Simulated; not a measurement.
# Property card for Fe

Fe:
```yaml
crystal:
  lattice:
    - [-1.43318, 1.43318, 1.43318]
    - [1.43318, -1.43318, 1.43318]
    - [1.43318, 1.43318, -1.43318]
  atoms:
    - { symbol: Fe, position: [0.00000, 0.00000, 0.00000] }
```
The run is spin-polarised; directions of the spins, atom by atom: ↑.

Space group Im-3m (No. 229), bcc (W type); conventional cell a = b = c = 2.866 Å, α = β = γ = 90.00°.

Method: DFT-r²SCAN with PAW potentials. Structure relaxed to zero pressure with the same functional. Other levels are named where they apply.

**Cell and energy**

| Item | Value |
|---|---|
| Volume per atom | 11.78 Å³ |
| Density | 7.88 g/cm³ |

**Electronic structure**

| Item | Value |
|---|---|
| Electronic character | metallic (no gap) |
| Density of states at the Fermi level | 0.73 states/eV per atom (mean over ±0.08 eV) |

**Magnetism**

| Quantity | Result |
|---|---|
| Magnetic order | ferromagnetic |
| Net moment | 2.65 μB per atom |

**Mechanics**

| Item | Value |
|---|---|
| Bulk modulus (Birch–Murnaghan fit) | 1760 kbar |
| Pressure derivative B′ | 3.6 |
| Elastic constants (relaxed ions, GPa) | C11 = 220, C12 = 150, C44 = 99.6 |
| Mechanical stability | stable (all eigenvalues of C positive) |
| Hill bulk and shear moduli | 173 and 65.3 GPa |
| Young's modulus | 174 GPa |
| Poisson's ratio | 0.33 |
| Debye temperature from the elastic constants | 423 K |

Measured values beside these (the calculation is for a static lattice, so differences also hold thermal and zero-point effects unless the basis says static lattice):

```tsv
quantity	measured	r²SCAN	basis and source
a (Å)	2.853	2.866	static lattice; 0 K; static lattice: zero-point anharmonic expansion removed; as given in Daniel Mejia-Rodriguez, S. B. Trickey, Physical review. B. (2018), arXiv:1807.09216
B₀ (GPa)	174	176	static lattice; 0 K; corrected for temperature and zero-point phonon effects; as given in H. Levämäki, M. P. J. Punkkinen, K. Kokko et al., Physical Review B (2014), arXiv:1402.3671
C11 (GPa)	243	220	0 K or low temperature; 4 K; as given in Xianwei Sha, R. E. Cohen, Physical Review B (2006), arXiv:cond-mat/0612308
C12 (GPa)	138	150	0 K or low temperature; 4 K; as given in Xianwei Sha, R. E. Cohen, Physical Review B (2006), arXiv:cond-mat/0612308
C44 (GPa)	122	99.6	0 K or low temperature; 4 K; as given in Xianwei Sha, R. E. Cohen, Physical Review B (2006), arXiv:cond-mat/0612308
```

The cell was relaxed with r²SCAN under the symmetry of its start. The final state is ferromagnetic, chosen from 4 collinear starts compared on coarse meshes (ties went to the first, and starts can fall back to one state), not a proven ground state. Textbook magnetic order: ferromagnetic. Other orbital occupations within this spin state were not tried. For itinerant 3d metals, meta-GGAs of the SCAN family and hybrids are commonly reported to give too large moments. As this level gives no gap, shear constants depend on the k-mesh and smearing (Fermi–Dirac, 0.1 eV here).

Potentials: the later of the program's two PAW sets.
